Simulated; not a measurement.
# H₃O (doublet): from Hartree-Fock to the top rungs at distance O1–H3 along a hydrogen transfer = 1.097 Å, 6-31G

Aim: climb from Hartree-Fock through coupled cluster and multireference methods for H₃O (doublet) at one geometry and basis, and see what each rung misses.

Computed with an electronic-structure code, Gaussian basis. Level: 6-31G, core rule «outside noble gas», up to 1 orbitals frozen.

Plan: UHF; CCSD(T) on ROHF; CCSD(T) on UHF; BCCD(T) on ROHF; CISD; CCSDT(Q) on ROHF; CCSDT(Q) on UHF; CISDTQ; CCSDTQ on ROHF; CCSDTQ on UHF; CASSCF and MRCISD+Q, 3 electrons in 3 orbitals; CASSCF and NEVPT2, 3 electrons in 3 orbitals; CASSCF and MRCISD+Q, 9 electrons in 7 orbitals; CASSCF and MRCISD+Q(relaxed), 9 electrons in 7 orbitals; CASSCF and NEVPT2, 9 electrons in 7 orbitals; Full CI.

13 further runs of the same task are left out: 2 that didn't finish, 11 set aside as unsound or not needed.

### Step 1. The geometry

The geometry derives from fragments relaxed apart (PBE0/def2-TZVP) and kept rigid, so it is no stationary point. A hydrogen atom is moved between rigid fragments.

4 atoms, charge 0, spin multiplicity 2.

Atoms are counted from 1 here; the program's logs count them from 0.

Bond lengths: O1–H2 0.960 Å, O1–H3 1.097 Å. Angles: H2–O1–H3 105.1°.

In the tables R marks a restricted open-shell determinant and U an unrestricted one; 'valence' is the active space of 9 electrons in 7 orbitals; 'pair' is the active space of 3 electrons in 3 orbitals; energies count from the table's Hartree-Fock row.

### Step 2. UHF

The input, in.yaml:

```yaml
crystal:
  periodic: [false, false, false]
  atoms:
    - {symbol: O, position_ang: [-0.160633, -0.049094, 0.000000]}
    - {symbol: H, position_ang: [-0.409943, 0.877481, 0.000000]}
    - {symbol: H, position_ang: [0.936367, -0.049094, 0.000000]}
    - {symbol: H, position_ang: [2.023367, -0.049094, 0.000000]}
basis:
  gaussian: {orbitals: 6-31G}
magnetization: {spin_polarized: true, initial_magnetization: 1}
hamiltonian: {xc: hf}
output: {orbitals: {seedname: orbitals}}
```

The run is started by

```bash
$ dft run in.yaml --threads 1 --pin off --events-out ev --progress --plain --max-ram 2393MiB
```

Standard output:

```text
Functional definition: HF
  name "HF"
  cite "Fock, Z. Phys. 61, 126 (1930) doi:10.1007/BF01340294"
  parent pbe
  exchange = exact_x
  correlation = 0
171 factors; integrals over basis functions are off by at most 5.8e-4 eV
mean field evaluation 1: about -2078.2396 eV, gradient 2.1e1 eV
mean field evaluation 2: about -2078.2418 eV, gradient 2.1e1 eV
mean field evaluation 4: about -2080.2777 eV, gradient 2.1e0 eV
mean field evaluation 8: about -2080.3390 eV, gradient 1.2e-4 eV
mean field evaluation 16: about -2078.1381 eV, gradient 2.5e0 eV
mean field -2080.33897081 eV, -76.4510470730 hartree, gradient 2.3e-5 eV, S^2 0.779534; 0 other end points of the search recorded, 0 dependent functions left out
reference -2080.33897081 eV, -76.4510470730 hartree; 6, 5 occupied and 9, 10 virtual orbitals, 171 factors
Total energy: -2080.33897081 eV, -76.4510470730 hartree
```

Run time: 1.2 s. Hardware: 1 thread of Intel Xeon Platinum 8488C, shared host.

From the report: ⟨S²⟩ of the determinant 0.780 (pure doublet: 0.75).

### Step 3. CCSD(T) on ROHF

in.yaml, as its differences from that of step 2:

```diff
@@ -9,4 +9,3 @@
   gaussian: {orbitals: 6-31G}
-magnetization: {spin_polarized: true, initial_magnetization: 1}
-hamiltonian: {xc: hf}
-output: {orbitals: {seedname: orbitals}}
+magnetization: {spin_polarized: false, initial_magnetization: 1}
+correlation: {method: ccsd_t, electrons: outside_noble_gas}
```

Same command.

Standard output, shortened:

```text
Functional definition: HF
  name "HF"
  cite "Fock, Z. Phys. 61, 126 (1930) doi:10.1007/BF01340294"
  parent pbe
[...]
171 factors; integrals over basis functions are off by at most 5.8e-4 eV
[...]
mean field -2080.16075024 eV, -76.4444975876 hartree, gradient 2.5e-6 eV, S^2 0.750000; 4 other end points of the search recorded, 0 dependent functions left out
[...]
determinant -2080.16075024 eV, -76.4444975876 hartree, with singles and doubles -2084.21261863 eV, -76.5934010045 hartree
determinant -2078.12530412 eV, -76.3696963224 hartree, with singles and doubles -2081.48935104 eV, -76.4933227667 hartree
1 core orbitals not correlated: weight in the atoms' cores, before any rotation towards them, 1.000 or more for the frozen orbitals, at most 0.000 for the correlated occupied ones
reference -2080.16075024 eV, -76.4444975876 hartree; 5, 4 occupied and 9, 10 virtual orbitals, 171 factors
second order -3.74903420 eV of doubles, -0.06458093 eV of singles
cycle   1  -4.05163197 eV  change    2.4e-4 eV  update   6.7e-4
[...]
cycle   6  -4.05166940 eV  change   -3.3e-6 eV  update   8.0e-6
perturbative correction -0.04144690 eV, -0.0015231455 hartree
Total energy: -2084.25386654 eV, -76.5949168372 hartree
```

It took 0.3 s on 1 thread of Intel Xeon Platinum 8488C, shared host.

From the report: correlation -4.0931 eV; T1 0.027; largest double amplitude 0.05.

### Step 4. CCSD(T) on UHF

in.yaml, as its differences from that of step 3:

```diff
@@ -9,3 +9,3 @@
   gaussian: {orbitals: 6-31G}
-magnetization: {spin_polarized: false, initial_magnetization: 1}
+magnetization: {spin_polarized: true, initial_magnetization: 1}
 correlation: {method: ccsd_t, electrons: outside_noble_gas}
```

The command is unchanged.

Standard output, shortened:

```text
Functional definition: HF
  name "HF"
  cite "Fock, Z. Phys. 61, 126 (1930) doi:10.1007/BF01340294"
  parent pbe
[...]
171 factors; integrals over basis functions are off by at most 5.8e-4 eV
[...]
mean field -2080.33897081 eV, -76.4510470730 hartree, gradient 2.6e-6 eV, S^2 0.779534; 4 other end points of the search recorded, 0 dependent functions left out
determinant -2080.33897081 eV, -76.4510470730 hartree, with singles and doubles -2084.21618065 eV, -76.5935319063 hartree
determinant -2078.17387574 eV, -76.3714812967 hartree, with singles and doubles -2081.48962037 eV, -76.4933326641 hartree
1 core orbitals not correlated: weight in the atoms' cores, before any rotation towards them, 1.000 or more for the frozen orbitals, at most 0.000 for the correlated occupied ones
reference -2080.33897081 eV, -76.4510470730 hartree; 5, 4 occupied and 9, 10 virtual orbitals, 171 factors
second order -3.60203614 eV of doubles, -0.00000000 eV of singles
cycle   1  -3.87728161 eV  change   -7.2e-5 eV  update   6.7e-4
[...]
cycle   6  -3.87751246 eV  change   -5.0e-6 eV  update   3.7e-6
perturbative correction -0.03925690 eV, -0.0014426645 hartree
Total energy: -2084.25574017 eV, -76.5949856920 hartree
```

It took 0.3 s on 1 thread of Intel Xeon Platinum 8488C, shared host.

From the report: ⟨S²⟩ of the determinant 0.780 (pure doublet: 0.75); correlation -3.9168 eV; T1 0.014; largest double amplitude 0.05.

### Step 5. BCCD(T) on ROHF

in.yaml, as its differences from that of step 4:

```diff
@@ -9,3 +9,3 @@
   gaussian: {orbitals: 6-31G}
-magnetization: {spin_polarized: true, initial_magnetization: 1}
-correlation: {method: ccsd_t, electrons: outside_noble_gas}
+magnetization: {spin_polarized: false, initial_magnetization: 1}
+correlation: {method: bccd_t, electrons: outside_noble_gas}
```

Launched as before.

Standard output, shortened:

```text
Functional definition: HF
  name "HF"
  cite "Fock, Z. Phys. 61, 126 (1930) doi:10.1007/BF01340294"
  parent pbe
[...]
171 factors; integrals over basis functions are off by at most 5.8e-4 eV
[...]
mean field -2080.16075024 eV, -76.4444975876 hartree, gradient 2.5e-6 eV, S^2 0.750000; 4 other end points of the search recorded, 0 dependent functions left out
[...]
determinant -2080.16075024 eV, -76.4444975876 hartree, with singles and doubles -2084.21261863 eV, -76.5934010045 hartree
determinant -2078.12530412 eV, -76.3696963224 hartree, with singles and doubles -2081.48935104 eV, -76.4933227667 hartree
1 core orbitals not correlated: weight in the atoms' cores, before any rotation towards them, 1.000 or more for the frozen orbitals, at most 0.000 for the correlated occupied ones
reference -2080.16075024 eV, -76.4444975876 hartree; 5, 4 occupied and 9, 10 virtual orbitals, 171 factors
second order -3.74903420 eV of doubles, -0.06458093 eV of singles
cycle   1  -4.05221662 eV  change   -3.5e-4 eV  update   8.8e-3
[...]
cycle   9  -4.04797556 eV  change   -1.2e-7 eV  update   4.8e-6
perturbative correction -0.04636676 eV, -0.0017039471 hartree
Total energy: -2084.25509256 eV, -76.5949618928 hartree
```

Run time: 0.36 s. Hardware: 1 thread of Intel Xeon Platinum 8488C, shared host.

From the report: correlation -4.0943 eV; largest double amplitude 0.05.

### Step 6. CISD

in.yaml, as its differences from that of step 5:

```diff
@@ -10,2 +10,2 @@
 magnetization: {spin_polarized: false, initial_magnetization: 1}
-correlation: {method: bccd_t, electrons: outside_noble_gas}
+correlation: {active_space: {ras: {orbitals: [4, 1, 9], electrons: 9, max_holes: 2, max_particles: 2}, fixed_orbitals: true}}
```

Same command.

Standard output:

```text
Functional definition: HF
  name "HF"
  cite "Fock, Z. Phys. 61, 126 (1930) doi:10.1007/BF01340294"
  parent pbe
  exchange = exact_x
  correlation = 0
171 factors; integrals over basis functions are off by at most 5.8e-4 eV
mean field evaluation 1: about -2078.1499 eV, gradient 2.8e1 eV
mean field evaluation 2: about -2078.1513 eV, gradient 2.8e1 eV
mean field evaluation 4: about -2080.0741 eV, gradient 2.4e0 eV
mean field evaluation 8: about -2080.1606 eV, gradient 8.3e-2 eV
mean field evaluation 16: about -2078.0592 eV, gradient 3.7e0 eV
mean field evaluation 32: about -2080.1575 eV, gradient 3.8e-1 eV
mean field -2080.16075024 eV, -76.4444975876 hartree, gradient 2.5e-6 eV, S^2 0.750000; 4 other end points of the search recorded, 0 dependent functions left out
reference -2080.16075024 eV, -76.4444975876 hartree; 6, 5 occupied and 9, 10 virtual orbitals, 171 factors
state -2084.02560370 eV, -76.5865283326 hartree
Total energy: -2084.02560370 eV, -76.5865283326 hartree
```

Run time: 0.24 s. Hardware: 1 thread of Intel Xeon Platinum 8488C, shared host.

From the report: 2,036 determinants.

### Step 7. CCSDT(Q) on ROHF

in.yaml, as its differences from that of step 6:

```diff
@@ -10,2 +10,2 @@
 magnetization: {spin_polarized: false, initial_magnetization: 1}
-correlation: {active_space: {ras: {orbitals: [4, 1, 9], electrons: 9, max_holes: 2, max_particles: 2}, fixed_orbitals: true}}
+correlation: {method: ccsdt_q, electrons: outside_noble_gas}
```

The command is unchanged.

Standard output, shortened:

```text
Functional definition: HF
  name "HF"
  cite "Fock, Z. Phys. 61, 126 (1930) doi:10.1007/BF01340294"
  parent pbe
[...]
269 factors; integrals over basis functions are off by at most 2.2e-8 eV
[...]
mean field -2080.16079020 eV, -76.4444990562 hartree, gradient 2.5e-6 eV, S^2 0.750000; 4 other end points of the search recorded, 0 dependent functions left out
[...]
determinant -2080.16079020 eV, -76.4444990562 hartree, with singles and doubles -2084.21270149 eV, -76.5934040497 hartree
determinant -2078.12535442 eV, -76.3696981709 hartree, with singles and doubles -2081.48944702 eV, -76.4933262938 hartree
1 core orbitals not correlated: weight in the atoms' cores, before any rotation towards them, 1.000 or more for the frozen orbitals, at most 0.000 for the correlated occupied ones
reference -2080.16079020 eV, -76.4444990562 hartree; 5, 4 occupied and 9, 10 virtual orbitals, 269 factors
second order -3.74911320 eV of doubles, -0.06458071 eV of singles
cycle   1  -3.85520549 eV  change   -3.9e-2 eV  update   5.3e-2
[...]
cycle  15  -4.09890476 eV  change    3.5e-7 eV  update   6.1e-7
perturbative correction -0.01486568 eV, -0.0005463038 hartree
Total energy: -2084.27456064 eV, -76.5956773315 hartree
```

Wall time 4 s (1 thread of Intel Xeon Platinum 8488C, shared host).

From the report: correlation -4.1138 eV; T1 0.027; largest double amplitude 0.05.

### Step 8. CCSDT(Q) on UHF

in.yaml, as its differences from that of step 7:

```diff
@@ -9,3 +9,3 @@
   gaussian: {orbitals: 6-31G}
-magnetization: {spin_polarized: false, initial_magnetization: 1}
+magnetization: {spin_polarized: true, initial_magnetization: 1}
 correlation: {method: ccsdt_q, electrons: outside_noble_gas}
```

The command is unchanged.

Standard output, shortened:

```text
Functional definition: HF
  name "HF"
  cite "Fock, Z. Phys. 61, 126 (1930) doi:10.1007/BF01340294"
  parent pbe
[...]
269 factors; integrals over basis functions are off by at most 2.2e-8 eV
[...]
mean field -2080.33901007 eV, -76.4510485156 hartree, gradient 2.6e-6 eV, S^2 0.779534; 4 other end points of the search recorded, 0 dependent functions left out
determinant -2080.33901007 eV, -76.4510485156 hartree, with singles and doubles -2084.21626363 eV, -76.5935349560 hartree
determinant -2078.17392576 eV, -76.3714831349 hartree, with singles and doubles -2081.48971641 eV, -76.4933361937 hartree
1 core orbitals not correlated: weight in the atoms' cores, before any rotation towards them, 1.000 or more for the frozen orbitals, at most 0.000 for the correlated occupied ones
reference -2080.33901007 eV, -76.4510485156 hartree; 5, 4 occupied and 9, 10 virtual orbitals, 269 factors
second order -3.60211219 eV of doubles, -0.00000000 eV of singles
cycle   1  -3.68062890 eV  change   -7.9e-2 eV  update   5.0e-2
[...]
cycle  14  -3.92118467 eV  change   -7.6e-7 eV  update   8.3e-7
perturbative correction -0.01412688 eV, -0.0005191534 hartree
Total energy: -2084.27432162 eV, -76.5956685478 hartree
```

Run time: 3.6 s. Hardware: 1 thread of Intel Xeon Platinum 8488C, shared host.

From the report: ⟨S²⟩ of the determinant 0.780 (pure doublet: 0.75); correlation -3.9353 eV; T1 0.014; largest double amplitude 0.06.

### Step 9. CISDTQ

in.yaml, as its differences from that of step 8:

```diff
@@ -9,3 +9,3 @@
   gaussian: {orbitals: 6-31G}
-magnetization: {spin_polarized: true, initial_magnetization: 1}
-correlation: {method: ccsdt_q, electrons: outside_noble_gas}
+magnetization: {spin_polarized: false, initial_magnetization: 1}
+correlation: {active_space: {ras: {orbitals: [4, 1, 9], electrons: 9, max_holes: 4, max_particles: 4}, fixed_orbitals: true}}
```

Same command.

Standard output:

```text
Functional definition: HF
  name "HF"
  cite "Fock, Z. Phys. 61, 126 (1930) doi:10.1007/BF01340294"
  parent pbe
  exchange = exact_x
  correlation = 0
171 factors; integrals over basis functions are off by at most 5.8e-4 eV
mean field evaluation 1: about -2078.1499 eV, gradient 2.8e1 eV
mean field evaluation 2: about -2078.1513 eV, gradient 2.8e1 eV
mean field evaluation 4: about -2080.0741 eV, gradient 2.4e0 eV
mean field evaluation 8: about -2080.1606 eV, gradient 8.3e-2 eV
mean field evaluation 16: about -2078.0592 eV, gradient 3.7e0 eV
mean field evaluation 32: about -2080.1575 eV, gradient 3.8e-1 eV
mean field -2080.16075024 eV, -76.4444975876 hartree, gradient 2.5e-6 eV, S^2 0.750000; 4 other end points of the search recorded, 0 dependent functions left out
reference -2080.16075024 eV, -76.4444975876 hartree; 6, 5 occupied and 9, 10 virtual orbitals, 171 factors
state -2084.26706419 eV, -76.5954018419 hartree
Total energy: -2084.26706419 eV, -76.5954018419 hartree
```

Wall time 1.4 s (1 thread of Intel Xeon Platinum 8488C, shared host).

From the report: 115,202 determinants.

### Step 10. CCSDTQ on ROHF

in.yaml, as its differences from that of step 9:

```diff
@@ -10,2 +10,2 @@
 magnetization: {spin_polarized: false, initial_magnetization: 1}
-correlation: {active_space: {ras: {orbitals: [4, 1, 9], electrons: 9, max_holes: 4, max_particles: 4}, fixed_orbitals: true}}
+correlation: {method: ccsdtq, electrons: outside_noble_gas}
```

Same command.

Standard output, shortened:

```text
Functional definition: HF
  name "HF"
  cite "Fock, Z. Phys. 61, 126 (1930) doi:10.1007/BF01340294"
  parent pbe
[...]
269 factors; integrals over basis functions are off by at most 2.2e-8 eV
[...]
mean field -2080.16079020 eV, -76.4444990562 hartree, gradient 2.5e-6 eV, S^2 0.750000; 4 other end points of the search recorded, 0 dependent functions left out
[...]
determinant -2080.16079020 eV, -76.4444990562 hartree, with singles and doubles -2084.21270149 eV, -76.5934040497 hartree
determinant -2078.12535442 eV, -76.3696981709 hartree, with singles and doubles -2081.48944702 eV, -76.4933262938 hartree
1 core orbitals not correlated: weight in the atoms' cores, before any rotation towards them, 1.000 or more for the frozen orbitals, at most 0.000 for the correlated occupied ones
reference -2080.16079020 eV, -76.4444990562 hartree; 5, 4 occupied and 9, 10 virtual orbitals, 269 factors
second order -3.74911320 eV of doubles, -0.06458071 eV of singles
cycle   1  -3.85520549 eV  change   -3.9e-2 eV  update   5.3e-2
[...]
cycle  15  -4.11262419 eV  change   -2.1e-7 eV  update   9.2e-7
Total energy: -2084.27341439 eV, -76.5956352075 hartree
```

Wall time 17 s (1 thread of Intel Xeon Platinum 8488C, shared host).

From the report: correlation -4.1126 eV; T1 0.027; largest double amplitude 0.06.

### Step 11. CCSDTQ on UHF

in.yaml, as its differences from that of step 10:

```diff
@@ -9,3 +9,3 @@
   gaussian: {orbitals: 6-31G}
-magnetization: {spin_polarized: false, initial_magnetization: 1}
+magnetization: {spin_polarized: true, initial_magnetization: 1}
 correlation: {method: ccsdtq, electrons: outside_noble_gas}
```

Same command.

Standard output, shortened:

```text
Functional definition: HF
  name "HF"
  cite "Fock, Z. Phys. 61, 126 (1930) doi:10.1007/BF01340294"
  parent pbe
[...]
269 factors; integrals over basis functions are off by at most 2.2e-8 eV
[...]
mean field -2080.33901007 eV, -76.4510485156 hartree, gradient 2.6e-6 eV, S^2 0.779534; 4 other end points of the search recorded, 0 dependent functions left out
determinant -2080.33901007 eV, -76.4510485156 hartree, with singles and doubles -2084.21626363 eV, -76.5935349560 hartree
determinant -2078.17392576 eV, -76.3714831349 hartree, with singles and doubles -2081.48971641 eV, -76.4933361937 hartree
1 core orbitals not correlated: weight in the atoms' cores, before any rotation towards them, 1.000 or more for the frozen orbitals, at most 0.000 for the correlated occupied ones
reference -2080.33901007 eV, -76.4510485156 hartree; 5, 4 occupied and 9, 10 virtual orbitals, 269 factors
second order -3.60211219 eV of doubles, -0.00000000 eV of singles
cycle   1  -3.68062890 eV  change   -7.9e-2 eV  update   5.0e-2
[...]
cycle  15  -3.93448278 eV  change   -2.4e-7 eV  update   6.5e-7
Total energy: -2084.27349285 eV, -76.5956380908 hartree
```

Wall time 15 s (1 thread of Intel Xeon Platinum 8488C, shared host).

From the report: ⟨S²⟩ of the determinant 0.780 (pure doublet: 0.75); correlation -3.9345 eV; T1 0.014; largest double amplitude 0.06.

### Step 12. CASSCF and MRCISD+Q, 3 electrons in 3 orbitals

in.yaml, as its differences from that of step 11:

```diff
@@ -9,3 +9,3 @@
   gaussian: {orbitals: 6-31G}
-magnetization: {spin_polarized: true, initial_magnetization: 1}
-correlation: {method: ccsdtq, electrons: outside_noble_gas}
+magnetization: {spin_polarized: false, initial_magnetization: 1}
+correlation: {method: fic_mrcisd_q, electrons: outside_noble_gas, active_space: {window: {electrons: 3, orbitals: 3}}}
```

Same command.

Standard output, shortened:

```text
Functional definition: HF
  name "HF"
  cite "Fock, Z. Phys. 61, 126 (1930) doi:10.1007/BF01340294"
  parent pbe
[...]
171 factors; integrals over basis functions are off by at most 5.8e-4 eV
[...]
mean field -2080.16075024 eV, -76.4444975876 hartree, gradient 2.5e-6 eV, S^2 0.750000; 4 other end points of the search recorded, 0 dependent functions left out
reference -2080.16075024 eV, -76.4444975876 hartree; 6, 5 occupied and 9, 10 virtual orbitals, 171 factors
state -2080.99409490 eV, -76.4751224390 hartree
contracted CI cycle   1: correlation 0.00000000 eV, 0.0000000000 hartree, residual 1.70e1 eV
contracted CI cycle   2: correlation -2.97236851 eV, -0.1092325279 hartree, residual 3.02e0 eV
contracted CI cycle   3: correlation -3.09940967 eV, -0.1139012047 hartree, residual 7.37e-1 eV
contracted CI cycle   4: correlation -3.10718544 eV, -0.1141869586 hartree, residual 1.79e-1 eV
contracted CI cycle   5: correlation -3.10776552 eV, -0.1142082765 hartree, residual 6.73e-2 eV
contracted CI cycle   6: correlation -3.10785615 eV, -0.1142116071 hartree, residual 3.03e-2 eV
contracted CI cycle   7: correlation -3.10787304 eV, -0.1142122278 hartree, residual 1.12e-2 eV
contracted CI cycle   8: correlation -3.10787516 eV, -0.1142123057 hartree, residual 3.62e-3 eV
contracted CI cycle   9: correlation -3.10787539 eV, -0.1142123140 hartree, residual 1.41e-3 eV
state -2080.99409490 eV, -76.4751224390 hartree; corrected -2084.22079762 eV, -76.5937015768 hartree
Total energy: -2084.22079762 eV, -76.5937015768 hartree
```

Run time: 0.27 s. Hardware: 1 thread of Intel Xeon Platinum 8488C, shared host.

From the report: 9 determinants; active occupations 1.96, 1.00, 0.03.

### Step 13. CASSCF and NEVPT2, 3 electrons in 3 orbitals

in.yaml, as its differences from that of step 12:

```diff
@@ -10,2 +10,2 @@
 magnetization: {spin_polarized: false, initial_magnetization: 1}
-correlation: {method: fic_mrcisd_q, electrons: outside_noble_gas, active_space: {window: {electrons: 3, orbitals: 3}}}
+correlation: {method: sc_nevpt2, electrons: outside_noble_gas, active_space: {window: {electrons: 3, orbitals: 3}}}
```

Launched as before.

Standard output:

```text
Functional definition: HF
  name "HF"
  cite "Fock, Z. Phys. 61, 126 (1930) doi:10.1007/BF01340294"
  parent pbe
  exchange = exact_x
  correlation = 0
171 factors; integrals over basis functions are off by at most 5.8e-4 eV
mean field evaluation 1: about -2078.1499 eV, gradient 2.8e1 eV
mean field evaluation 2: about -2078.1513 eV, gradient 2.8e1 eV
mean field evaluation 4: about -2080.0741 eV, gradient 2.4e0 eV
mean field evaluation 8: about -2080.1606 eV, gradient 8.3e-2 eV
mean field evaluation 16: about -2078.0592 eV, gradient 3.7e0 eV
mean field evaluation 32: about -2080.1575 eV, gradient 3.8e-1 eV
mean field -2080.16075024 eV, -76.4444975876 hartree, gradient 2.5e-6 eV, S^2 0.750000; 4 other end points of the search recorded, 0 dependent functions left out
reference -2080.16075024 eV, -76.4444975876 hartree; 6, 5 occupied and 9, 10 virtual orbitals, 171 factors
state -2080.99409490 eV, -76.4751224390 hartree
state -2080.99409490 eV, -76.4751224390 hartree; corrected -2084.09659591 eV, -76.5891372482 hartree
Total energy: -2084.09659591 eV, -76.5891372482 hartree
```

Run time: 0.18 s. Hardware: 1 thread of Intel Xeon Platinum 8488C, shared host.

From the report: 9 determinants; active occupations 1.96, 1.00, 0.03.

(Continued in part 2 of 2.)
